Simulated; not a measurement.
# C2H2F2: a spread of methods and bases

How do the results and run time of C2H2F2 respond when the settings are drawn wide?

The runs use an electronic-structure code, Gaussian basis; the settings change from run to run.

## (1) The molecule

The geometry comes from an earlier relaxation with PBE0-D4 in a triple-zeta def2 set; it is a stationary point.

SMILES `F/C=C\F`, 6 atoms, charge 0, spin multiplicity 1.

Atoms are counted from 1 here; the program's logs count them from 0.

Bond lengths: F1–C2 1.330 Å, C2–C3 1.320 Å, C2–H5 1.082 Å, C3–F4 1.330 Å, C3–H6 1.082 Å. Angles: F1–C2–C3 122.8°, F1–C2–H5 114.8°, C3–C2–H5 122.4°, C2–C3–F4 122.8°, C2–C3–H6 122.4°, F4–C3–H6 114.8°.

## (2) SVWN5/ANO-RCC-VTZP

Set apart from the defaults: atoms shaken by 0.15 Å, a grid of angular degree 23.

in.yaml reads:

```yaml
crystal:
  periodic: [false, false, false]
  atoms:
    - {symbol: F, position_ang: [0.425977, -0.732799, -1.519125]}
    - {symbol: C, position_ang: [0.684420, -0.033033, -0.256044]}
    - {symbol: C, position_ang: [-0.145304, 0.149604, 0.553205]}
    - {symbol: F, position_ang: [-1.099819, -1.027182, 1.022824]}
    - {symbol: H, position_ang: [1.086350, 0.794127, -0.625737]}
    - {symbol: H, position_ang: [-0.128625, 1.018965, 1.682479]}
basis:
  gaussian: {orbitals: ANO-RCC-VTZP, final_grid: {core_spheres: 8, valence_spheres: 7, degree: 23}}
hamiltonian: {xc: {name: SVWN5}}
```

The run is started by

```bash
$ dft run in.yaml --threads 4 --pin off --events-out ev --progress --plain --max-ram 10444MiB
```

The program printed:

```text
Functional definition: SVWN5
  name "SVWN5"
  cite "Dirac, Proc. Camb. Phil. Soc. 26, 376 (1930) doi:10.1017/S0305004100016108"
  cite "Slater, Phys. Rev. 81, 385 (1951) doi:10.1103/PhysRev.81.385"
  cite "Vosko, Wilk & Nusair, Can. J. Phys. 58, 1200 (1980) doi:10.1139/p80-159"
  exchange = slater_x
  correlation = vwn5_c
966 factors; their error is unknown
mean field evaluation 1: about -7483.8639 eV, gradient 5.4e1 eV
mean field evaluation 2: about -7474.2891 eV, gradient 7.7e1 eV
mean field evaluation 4: about -7490.1347 eV, gradient 1.0e1 eV
mean field evaluation 8: about -7490.3046 eV, gradient 1.5e-1 eV
mean field evaluation 16: about -7490.2792 eV, gradient 1.7e-4 eV
mean field -7490.27919457 eV, -275.2626833068 hartree, gradient 3.2e-5 eV, S^2 0.000000; 0 other end points of the search recorded, 0 dependent functions left out
reference -7490.27925292 eV, -275.2626854511 hartree; 16, 16 occupied and 132, 132 virtual orbitals, 966 factors
Total energy: -7490.27925292 eV, -275.2626854511 hartree
Relativity: scalar
```

Run time: 0.85 s. Hardware: 4 threads of Arm Neoverse V1, shared host.

## (3) wPBEh/def2-SVPD

Options: charge +1, multiplicity 2, relativity set to none.

in.yaml reads:

```yaml
crystal:
  periodic: [false, false, false]
  atoms:
    - {symbol: F, position_ang: [0.176424, -0.841587, -1.505974]}
    - {symbol: C, position_ang: [0.404458, 0.027007, -0.525398]}
    - {symbol: C, position_ang: [-0.328064, 0.075480, 0.571869]}
    - {symbol: F, position_ang: [-1.355630, -0.740060, 0.788639]}
    - {symbol: H, position_ang: [1.239147, 0.694110, -0.694860]}
    - {symbol: H, position_ang: [-0.136345, 0.785051, 1.365723]}
basis:
  gaussian: {orbitals: def2-SVPD}
total_charge: 1
magnetization: {spin_polarized: true, initial_magnetization: 1}
hamiltonian: {xc: {name: wPBEh}, pseudopotentials: {relativity: none}}
output: {forces: true}
```

Launched as before.

The program printed (excerpt; [...] marks lines left out):

```text
Functional definition: wPBEh
  name "wPBEh"
  cite "Heyd, Scuseria & Ernzerhof, J. Chem. Phys. 118, 8207 (2003) doi:10.1063/1.1564060"
  cite "Krukau, Vydrov, Izmaylov & Scuseria, J. Chem. Phys. 125, 224106 (2006) doi:10.1063/1.2404663"
  cite "Heyd & Scuseria, J. Chem. Phys. 120, 7274 (2004) doi:10.1063/1.1668634"
  cite "Ernzerhof & Perdew, J. Chem. Phys. 109, 3313 (1998) doi:10.1063/1.476928"
  cite "Perdew, Burke & Ernzerhof, Phys. Rev. Lett. 77, 3865 (1996) doi:10.1103/PhysRevLett.77.3865"
  parent pbe
[...]
836 factors; their error is unknown
108 factors; integrals over basis functions are off by at most 5.1e-7 eV
[...]
mean field -7516.35285029 eV, -276.2208724813 hartree, gradient 3.0e-5 eV, S^2 0.752222; 0 other end points of the search recorded, 0 dependent functions left out
[...]
reference -7516.35289282 eV, -276.2208740440 hartree; 16, 15 occupied and 86, 87 virtual orbitals, 836 factors
Total energy: -7516.35289282 eV, -276.2208740440 hartree
Atom 0 at     0.176424    -0.841587    -1.505974 Å, force     0.288199     1.872148     2.397460 eV/Å
Atom 1 at     0.404458     0.027007    -0.525398 Å, force     2.001636    -2.399454    -6.389630 eV/Å
Atom 2 at    -0.328064     0.075480     0.571869 Å, force    -5.222444    -1.920656     4.430479 eV/Å
Atom 3 at    -1.355630    -0.740060     0.788639 Å, force     2.398843     1.731964    -0.763007 eV/Å
Atom 4 at     1.239147     0.694110    -0.694860 Å, force     0.443648     0.346302    -0.102394 eV/Å
Atom 5 at    -0.136345     0.785051     1.365723 Å, force     0.090118     0.369696     0.427092 eV/Å
Dipole moment:     0.491133     0.658750     0.298765 e Å
```

Run time: 1.4 s. Hardware: 4 threads of Arm Neoverse V1, shared host.

Largest force 7.113 eV/Å, ⟨S²⟩ 0.752.

## (4) revPBE0/6-31++G**

This run has atoms shaken by 0.15 Å.

in.yaml reads:

```yaml
crystal:
  periodic: [false, false, false]
  atoms:
    - {symbol: F, position_ang: [0.199982, -0.846474, -1.653019]}
    - {symbol: C, position_ang: [0.358336, -0.006885, -0.410652]}
    - {symbol: C, position_ang: [-0.263307, -0.064681, 0.452027]}
    - {symbol: F, position_ang: [-1.878158, -0.605199, 0.639960]}
    - {symbol: H, position_ang: [1.283771, 0.925224, -0.611314]}
    - {symbol: H, position_ang: [-0.212657, 0.662610, 1.614585]}
basis:
  gaussian: {orbitals: "6-31++G**"}
hamiltonian: {xc: {name: revPBE0}}
output: {forces: true}
```

Launched as before.

The program printed (excerpt; [...] marks lines left out):

```text
Functional definition: revPBE0
  name "revPBE0"
  cite "Zhang & Yang, Phys. Rev. Lett. 80, 890 (1998) doi:10.1103/PhysRevLett.80.890"
  cite "Adamo & Barone, J. Chem. Phys. 110, 6158 (1999) doi:10.1063/1.478522"
  cite "Perdew, Burke & Ernzerhof, Phys. Rev. Lett. 77, 3865 (1996) doi:10.1103/PhysRevLett.77.3865"
[...]
758 factors; integrals over basis functions are off by at most 6.3e-4 eV
[...]
mean field -7528.57723668 eV, -276.6701103951 hartree, gradient 3.0e-5 eV, S^2 0.000000; 0 other end points of the search recorded, 0 dependent functions left out
[...]
reference -7528.57730072 eV, -276.6701127483 hartree; 16, 16 occupied and 72, 72 virtual orbitals, 758 factors
Total energy: -7528.57730072 eV, -276.6701127483 hartree
Atom 0 at     0.199982    -0.846474    -1.653019 Å, force     0.362571     2.330124     2.973334 eV/Å
Atom 1 at     0.358336    -0.006885    -0.410652 Å, force    21.976594     2.249085   -31.568594 eV/Å
Atom 2 at    -0.263307    -0.064681     0.452027 Å, force   -24.168479     0.934801    32.878326 eV/Å
Atom 3 at    -1.878158    -0.605199     0.639960 Å, force     4.645337     0.712082    -0.795618 eV/Å
Atom 4 at     1.283771     0.925224    -0.611314 Å, force    -2.783238    -3.552167     0.809377 eV/Å
Atom 5 at    -0.212657     0.662610     1.614585 Å, force    -0.032784    -2.673925    -4.296825 eV/Å
Dipole moment:     0.609907     0.545876     0.266342 e Å
```

Wall time 0.75 s (4 threads of Arm Neoverse V1, shared host).

Largest force 40.816 eV/Å, dipole 4.13 D.

## (5) B97/ANO-RCC-VTZP

Options: unrestricted orbitals, atoms shaken by 0.08 Å.

in.yaml reads:

```yaml
crystal:
  periodic: [false, false, false]
  atoms:
    - {symbol: F, position_ang: [0.233427, -0.845144, -1.595917]}
    - {symbol: C, position_ang: [0.525357, 0.043880, -0.466450]}
    - {symbol: C, position_ang: [-0.351975, 0.011325, 0.448184]}
    - {symbol: F, position_ang: [-1.368340, -0.811221, 0.767690]}
    - {symbol: H, position_ang: [1.107095, 0.730218, -0.704726]}
    - {symbol: H, position_ang: [-0.126011, 0.821005, 1.410412]}
basis:
  gaussian: {orbitals: ANO-RCC-VTZP}
magnetization: {spin_polarized: true, initial_magnetization: 0}
hamiltonian: {xc: {name: B97}}
output: {forces: true}
```

Launched as before.

The program printed (excerpt; [...] marks lines left out):

```text
Functional definition: B97
  name "B97"
  cite "Becke, J. Chem. Phys. 107, 8554 (1997) doi:10.1063/1.475007"
[...]
      + integral(e_c_pw_opposite_spin*poly(b97_u_opposite, cos0, cos1, cos2))
966 factors; their error is unknown
[...]
mean field -7544.07378638 eV, -277.2395980925 hartree, gradient 1.1e-5 eV, S^2 0.000000; 0 other end points of the search recorded, 0 dependent functions left out
[...]
reference -7544.07382240 eV, -277.2395994163 hartree; 16, 16 occupied and 132, 132 virtual orbitals, 966 factors
Total energy: -7544.07382240 eV, -277.2395994163 hartree
Relativity: scalar
Atom 0 at     0.233427    -0.845144    -1.595917 Å, force     1.118765     1.356938     1.702602 eV/Å
Atom 1 at     0.525357     0.043880    -0.466450 Å, force    -5.283562    -8.019196    -3.659947 eV/Å
Atom 2 at    -0.351975     0.011325     0.448184 Å, force    -1.588442     2.682194     7.649943 eV/Å
Atom 3 at    -1.368340    -0.811221     0.767690 Å, force     1.049676     0.437015    -1.097935 eV/Å
Atom 4 at     1.107095     0.730218    -0.704726 Å, force     5.528324     5.836959    -1.743260 eV/Å
Atom 5 at    -0.126011     0.821005     1.410412 Å, force    -0.824761    -2.293910    -2.851402 eV/Å
Dipole moment:     0.218876     0.421455     0.262614 e Å
```

Run time: 5.5 s. Hardware: 4 threads of Arm Neoverse V1, shared host; peak memory 0.45 GiB.

Largest force 10.277 eV/Å, dipole 2.61 D, ⟨S²⟩ 0.000.

## (6) RPBE/aug-pcseg-2

Set apart from the defaults: atoms shaken by 0.15 Å, D3(BJ) with three-body dispersion, relativity set to scalar.

in.yaml reads:

```yaml
crystal:
  periodic: [false, false, false]
  atoms:
    - {symbol: F, position_ang: [0.118328, -0.822122, -1.580402]}
    - {symbol: C, position_ang: [0.274258, 0.282260, -0.773685]}
    - {symbol: C, position_ang: [-0.299461, 0.110077, 0.614188]}
    - {symbol: F, position_ang: [-1.494217, -0.984760, 0.642201]}
    - {symbol: H, position_ang: [0.968274, 0.718131, -0.633763]}
    - {symbol: H, position_ang: [-0.195131, 0.774999, 1.605200]}
basis:
  gaussian: {orbitals: aug-pcseg-2}
hamiltonian: {xc: {name: RPBE}, dispersion: d3bjatm, pseudopotentials: {relativity: scalar}}
output: {forces: true}
```

Launched as before.

The program printed (excerpt; [...] marks lines left out):

```text
Functional definition: RPBE
  name "RPBE"
  cite "Hammer, Hansen & Nørskov, Phys. Rev. B 59, 7413 (1999) doi:10.1103/PhysRevB.59.7413"
  cite "Perdew, Burke & Ernzerhof, Phys. Rev. Lett. 77, 3865 (1996) doi:10.1103/PhysRevLett.77.3865"
[...]
920 factors; their error is unknown
[...]
mean field -7542.93737252 eV, -277.1978356534 hartree, gradient 4.2e-5 eV, S^2 0.000000; 0 other end points of the search recorded, 0 dependent functions left out
[...]
reference -7542.93743081 eV, -277.1978377955 hartree; 16, 16 occupied and 214, 214 virtual orbitals, 920 factors
Total energy: -7543.32114115 eV, -277.2119388907 hartree
Relativity: scalar
Atom 0 at     0.118328    -0.822122    -1.580402 Å, force     0.443246     1.827364    -0.003529 eV/Å
Atom 1 at     0.274258     0.282260    -0.773685 Å, force   -18.434459   -12.747355     4.076496 eV/Å
Atom 2 at    -0.299461     0.110077     0.614188 Å, force    -1.821159    -0.944345    -3.260136 eV/Å
Atom 3 at    -1.494217    -0.984760     0.642201 Å, force     3.342921     3.066210     0.438581 eV/Å
Atom 4 at     0.968274     0.718131    -0.633763 Å, force    17.002763    10.342185     1.096544 eV/Å
Atom 5 at    -0.195131     0.774999     1.605200 Å, force    -0.533312    -1.544059    -2.347956 eV/Å
Dipole moment:     0.420540     0.471822     0.173060 e Å
```

Run time: 1.9 s. Hardware: 4 threads of Arm Neoverse V1, shared host.

Largest force 22.780 eV/Å, dipole 3.15 D.

## (7) CAM-B3LYP/def2-TZVPP

Set apart from the defaults: a grid of angular degree 47, high accuracy, the search for lower states set to light.

in.yaml reads:

```yaml
crystal:
  periodic: [false, false, false]
  atoms:
    - {symbol: F, position_ang: [0.176424, -0.841587, -1.505974]}
    - {symbol: C, position_ang: [0.404458, 0.027007, -0.525398]}
    - {symbol: C, position_ang: [-0.328064, 0.075480, 0.571869]}
    - {symbol: F, position_ang: [-1.355630, -0.740060, 0.788639]}
    - {symbol: H, position_ang: [1.239147, 0.694110, -0.694860]}
    - {symbol: H, position_ang: [-0.136345, 0.785051, 1.365723]}
basis:
  gaussian: {orbitals: def2-TZVPP, final_grid: {core_spheres: 20, valence_spheres: 16, degree: 47}}
hamiltonian: {xc: {name: CAM-B3LYP}}
accuracy: high
scf: {lower_state_search: light}
output: {forces: true}
```

The command is unchanged.

The program printed (excerpt; [...] marks lines left out):

```text
Functional definition: CAM-B3LYP
  name "CAM-B3LYP"
  cite "Yanai, Tew & Handy, Chem. Phys. Lett. 393, 51 (2004) doi:10.1016/j.cplett.2004.06.011"
  cite "Iikura, Tsuneda, Yanai & Hirao, J. Chem. Phys. 115, 3540 (2001) doi:10.1063/1.1383587"
  cite "Becke, Phys. Rev. A 38, 3098 (1988) doi:10.1103/PhysRevA.38.3098"
  cite "Lee, Yang & Parr, Phys. Rev. B 37, 785 (1988) doi:10.1103/PhysRevB.37.785"
  cite "Vosko, Wilk & Nusair, Can. J. Phys. 58, 1200 (1980) doi:10.1139/p80-159"
[...]
  # Exact exchange under (alpha + beta erf(omega r))/r, Becke's under what is left of 1/r.
[...]
2605 factors; integrals over basis functions are off by at most 4.4e-9 eV
342 factors; integrals over basis functions are off by at most 2.4e-9 eV
[...]
mean field -7539.95591557 eV, -277.0882691314 hartree, gradient 3.4e-8 eV, S^2 0.000000; 0 other end points of the search recorded, 0 dependent functions left out
[...]
reference -7539.95593156 eV, -277.0882697192 hartree; 16, 16 occupied and 136, 136 virtual orbitals, 2605 factors
Total energy: -7539.95593156 eV, -277.0882697192 hartree
Atom 0 at     0.176424    -0.841587    -1.505974 Å, force    -0.039440    -0.102342    -0.098901 eV/Å
Atom 1 at     0.404458     0.027007    -0.525398 Å, force    -0.051601     0.181049     0.344019 eV/Å
Atom 2 at    -0.328064     0.075480     0.571869 Å, force     0.304468     0.158054    -0.190048 eV/Å
Atom 3 at    -1.355630    -0.740060     0.788639 Å, force    -0.109993    -0.098117     0.007853 eV/Å
Atom 4 at     1.239147     0.694110    -0.694860 Å, force    -0.073713    -0.068011     0.001842 eV/Å
Atom 5 at    -0.136345     0.785051     1.365723 Å, force    -0.029720    -0.070633    -0.064765 eV/Å
Dipole moment:     0.275242     0.369173     0.167435 e Å
```

Run time: 4.7 s. Hardware: 4 threads of Arm Neoverse V1, shared host; peak memory 0.59 GiB.

Largest force 0.392 eV/Å, dipole 2.35 D.

## (8) B97/def2-TZVP

Set apart from the defaults: multiplicity 3, restricted open-shell orbitals, atoms shaken by 0.15 Å, high accuracy.

in.yaml reads:

```yaml
crystal:
  periodic: [false, false, false]
  atoms:
    - {symbol: F, position_ang: [0.147899, -0.733722, -1.219104]}
    - {symbol: C, position_ang: [0.409793, -0.048676, -0.584102]}
    - {symbol: C, position_ang: [-0.141673, -0.068613, 0.542250]}
    - {symbol: F, position_ang: [-1.285881, -0.833654, 0.735814]}
    - {symbol: H, position_ang: [0.927463, 0.642234, -0.912951]}
    - {symbol: H, position_ang: [-0.131911, 0.906971, 1.237680]}
basis:
  gaussian: {orbitals: def2-TZVP}
magnetization: {spin_polarized: false, initial_magnetization: 2}
hamiltonian: {xc: {name: B97}}
accuracy: high
output: {forces: true}
```

Launched as before.

The program printed (excerpt; [...] marks lines left out):

```text
Functional definition: B97
  name "B97"
  cite "Becke, J. Chem. Phys. 107, 8554 (1997) doi:10.1063/1.475007"
[...]
      + integral(e_c_pw_opposite_spin*poly(b97_u_opposite, cos0, cos1, cos2))
2373 factors; integrals over basis functions are off by at most 3.7e-9 eV
[...]
mean field -7526.61401324 eV, -276.5979632644 hartree, gradient 1.6e-8 eV, S^2 2.000000; 0 other end points of the search recorded, 0 dependent functions left out
[...]
reference -7526.61401599 eV, -276.5979633656 hartree; 17, 15 occupied and 119, 121 virtual orbitals, 2373 factors
Total energy: -7526.61401599 eV, -276.5979633656 hartree
Atom 0 at     0.147899    -0.733722    -1.219104 Å, force   -13.911987   -40.977384   -37.463724 eV/Å
Atom 1 at     0.409793    -0.048676    -0.584102 Å, force    14.280776    31.991948    24.426927 eV/Å
Atom 2 at    -0.141673    -0.068613     0.542250 Å, force    -4.565669     2.004462    18.260822 eV/Å
Atom 3 at    -1.285881    -0.833654     0.735814 Å, force    -0.921311     0.668533    -0.999550 eV/Å
Atom 4 at     0.927463     0.642234    -0.912951 Å, force     5.097154     8.319173    -2.725158 eV/Å
Atom 5 at    -0.131911     0.906971     1.237680 Å, force     0.021038    -2.006733    -1.499318 eV/Å
Dipole moment:     0.224862     0.182986    -0.305244 e Å
```

Run time: 15 s. Hardware: 4 threads of Arm Neoverse V1, shared host; peak memory 0.83 GiB.

Largest force 57.238 eV/Å, dipole 2.02 D.

## (9) BHLYP/pcseg-2

This run has charge -1, multiplicity 2, restricted open-shell orbitals, atoms shaken by 0.08 Å, a point charge of -1.00 e beside it, D3(BJ) dispersion.

in.yaml reads:

```yaml
crystal:
  periodic: [false, false, false]
  atoms:
    - {symbol: F, position_ang: [0.253074, -0.831340, -1.510374]}
    - {symbol: C, position_ang: [0.312188, -0.069631, -0.503838]}
    - {symbol: C, position_ang: [-0.404585, -0.029339, 0.536986]}
    - {symbol: F, position_ang: [-1.340122, -0.742165, 0.777781]}
    - {symbol: H, position_ang: [1.202152, 0.713203, -0.661566]}
    - {symbol: H, position_ang: [-0.147088, 0.927623, 1.335014]}
basis:
  gaussian: {orbitals: pcseg-2, point_charges: [{charge: -1.00, position_ang: [5.535, 0.927, -0.672]}]}
total_charge: -1
magnetization: {spin_polarized: false, initial_magnetization: 1}
hamiltonian: {xc: {name: BHLYP}, dispersion: d3bj}
output: {forces: true}
```

Same command.

The program printed (excerpt; [...] marks lines left out):

```text
Functional definition: BHLYP
  name "BHLYP"
  cite "Becke, J. Chem. Phys. 98, 1372 (1993) doi:10.1063/1.464304"
  cite "Becke, Phys. Rev. A 38, 3098 (1988) doi:10.1103/PhysRevA.38.3098"
  cite "Lee, Yang & Parr, Phys. Rev. B 37, 785 (1988) doi:10.1103/PhysRevB.37.785"
[...]
796 factors; their error is unknown
[...]
mean field -7532.84656113 eV, -276.8270051746 hartree, gradient 7.6e-5 eV, S^2 0.750000; 2 other end points of the search recorded, 0 dependent functions left out
[...]
reference -7532.84670238 eV, -276.8270103656 hartree; 17, 16 occupied and 131, 132 virtual orbitals, 796 factors
Total energy: -7532.93911738 eV, -276.8304065544 hartree
Atom 0 at     0.253074    -0.831340    -1.510374 Å, force    -0.575138    -3.389980    -3.993322 eV/Å
Atom 1 at     0.312188    -0.069631    -0.503838 Å, force     4.661544     5.044371     0.638347 eV/Å
Atom 2 at    -0.404585    -0.029339     0.536986 Å, force     6.185048     7.572466     1.468222 eV/Å
Atom 3 at    -1.340122    -0.742165     0.777781 Å, force    -7.223600    -5.216621     2.491873 eV/Å
Atom 4 at     1.202152     0.713203    -0.661566 Å, force    -2.188672    -1.725473     0.779989 eV/Å
Atom 5 at    -0.147088     0.927623     1.335014 Å, force    -1.194545    -2.296935    -1.289041 eV/Å
Dipole moment:    -0.002853    -1.051452    -1.158740 e Å
```

It took 2 s on 4 threads of Arm Neoverse V1, shared host; peak memory 0.33 GiB.

Largest force 9.887 eV/Å.

## (10) wB97/cc-pVDZ

This run has atoms shaken by 0.08 Å, a point charge of 0.50 e beside it, high accuracy.

in.yaml reads:

```yaml
crystal:
  periodic: [false, false, false]
  atoms:
    - {symbol: F, position_ang: [0.078032, -0.796946, -1.507471]}
    - {symbol: C, position_ang: [0.438586, -0.004468, -0.462937]}
    - {symbol: C, position_ang: [-0.306191, -0.156464, 0.440124]}
    - {symbol: F, position_ang: [-1.295823, -0.688081, 0.642666]}
    - {symbol: H, position_ang: [1.324839, 0.760292, -0.602209]}
    - {symbol: H, position_ang: [-0.102995, 0.951780, 1.393424]}
basis:
  gaussian: {orbitals: cc-pVDZ, point_charges: [{charge: 0.50, position_ang: [3.990, -0.439, -0.016]}]}
hamiltonian: {xc: {name: wB97}}
accuracy: high
```

Launched as before.

The program printed (excerpt; [...] marks lines left out):

```text
Functional definition: wB97
  name "wB97"
  cite "Chai & Head-Gordon, J. Chem. Phys. 128, 084106 (2008) doi:10.1063/1.2834918"
  cite "Becke, J. Chem. Phys. 107, 8554 (1997) doi:10.1063/1.475007"
[...]
  # The coefficients of nought are those of the uniform gas.
[...]
      + integral(e_c_pw_opposite_spin*poly(b97_u_opposite, 1, cos1, cos2, cos3, cos4))
1460 factors; integrals over basis functions are off by at most 3.0e-9 eV
364 factors; integrals over basis functions are off by at most 2.3e-9 eV
[...]
mean field -7533.86308404 eV, -276.8643617027 hartree, gradient 2.3e-8 eV, S^2 0.000000; 0 other end points of the search recorded, 0 dependent functions left out
reference -7533.86308345 eV, -276.8643616810 hartree; 16, 16 occupied and 50, 50 virtual orbitals, 1460 factors
Total energy: -7533.86308345 eV, -276.8643616810 hartree
```

Run time: 3.4 s. Hardware: 4 threads of Arm Neoverse V1, shared host; peak memory 0.3 GiB.

## (11) All runs side by side

| level | charge | multiplicity | geometry | functions | energy (eV) | time |
| --- | --- | --- | --- | --- | --- | --- |
| SVWN5/ANO-RCC-VTZP | 0 | 1 | shaken | 148 | -7490.279 | 0.85 s |
| wPBEh/def2-SVPD | 1 | 2 | relaxed | 102 | -7516.353 | 1.4 s |
| revPBE0/6-31++G** | 0 | 1 | shaken | 88 | -7528.577 | 0.75 s |
| B97/ANO-RCC-VTZP | 0 | 1 | shaken | 148 | -7544.074 | 5.5 s |
| RPBE/aug-pcseg-2 | 0 | 1 | shaken | 230 | -7543.321 | 1.9 s |
| CAM-B3LYP/def2-TZVPP | 0 | 1 | relaxed | 152 | -7539.956 | 4.7 s |
| B97/def2-TZVP | 0 | 3 | shaken | 136 | -7526.614 | 15 s |
| BHLYP/pcseg-2 | -1 | 2 | shaken, point charge | 148 | -7532.939 | 2 s |
| wB97/cc-pVDZ | 0 | 1 | shaken, point charge | 66 | -7533.863 | 3.4 s |

## (12) What came out

| quantity | value |
| --- | --- |
| runs | 9 |
| quickest | revPBE0/6-31++G**, 0.75 s |
| slowest | B97/def2-TZVP, 15 s |

What this shows: The runs differ in state or geometry as well as level, so their energies can't be set against each other. Run time spans a factor of 20, from revPBE0/6-31++G** to B97/def2-TZVP. The jobs differ in tasks and options as well as level. At the PBE0-D4/def2-TZVP geometry and in the same state, runs without warnings or point charges leave forces up to 0.39 eV/Å (CAM-B3LYP/def2-TZVPP), against 40.8 eV/Å where the atoms were moved.
